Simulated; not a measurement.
## Fluorite CeO₂

The numbers are results of HSE06 (plane waves, PAW), not measurements.

Numerical settings: plane-wave cutoff 500 eV, 8×8×8 k mesh, gaussian smearing 0.02 eV, no spin polarisation, scalar-relativistic PAW data made under PBE.

Cell: relaxed at this level.

```yaml
volume_per_atom: 13.08 Å³/atom
lattice_parameter_a: 5.394 Å
band_gap: 3.63 eV (on the SCF k mesh)
```

Measured, for comparison: band gap 3 eV (temperature not stated, not corrected to a static lattice, O 2p to Ce 4f, sources range from 3.00 to 3.20; as tabulated in Tran et al. (2019), arXiv:1908.01820); equilibrium volume per atom 13.06 Å³/atom, lattice constant a 5.391 Å (0 K, extrapolated to 0 K; as tabulated in Stimac et al. (2024), arXiv:2411.06536). Computed less measured: equilibrium volume per atom +0.2 %, lattice constant a +0.1 %.

Spin–orbit coupling is not included.

The computed numbers hold no vibrational or temperature effects.

Computing time: about 10 core-minutes (a rough figure).

The program is a code for electronic structure.
